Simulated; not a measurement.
According to PBEsol (plane waves, PAW), SrTe in the rock salt structure (Fm-3m) relaxes to a = 6.607 Å. Sr has 6 nearest neighbours from 3.30 Å (octahedral); Te has 6 nearest neighbours from 3.30 Å (octahedral). Its formation energy from the elements is -1.74 eV/atom, with no fitted shifts.

It is gapped at this level: 1.57 eV (indirect). The valence maximum lies at Γ and the conduction minimum at X (3 equivalent valleys). The screened hybrid HSE06 puts the gap at 2.37 eV. Gap from PBEsol with spin–orbit coupling: 1.28 eV. The electron mass is 0.24, 0.24, 1.3 mₑ (principal values).

An equation-of-state fit gives a bulk modulus of 35.7 GPa.

Measured, for comparison: a (Å) 6.659 [temperature not stated; as given in S. C. Rakesh Roshan, N. Yedukondalu, Rajmohan Muthaiah et al., ACS Applied Energy Materials (2021), arXiv:2110.13857] against 6.607; B₀ (GPa) 39.5 [temperature not stated; as given in S. C. Rakesh Roshan, N. Yedukondalu, Rajmohan Muthaiah et al., ACS Applied Energy Materials (2021), arXiv:2110.13857] against 35.7. The calculation is for a static lattice.

The PBEsol relaxation kept the symmetry of its start. The references are the lowest solids computed at this level, not always the standard phases. Scalar-relativistic: spin–orbit coupling is off unless named, which matters more the heavier the elements.

Potentials: the later of the program's two PAW sets.
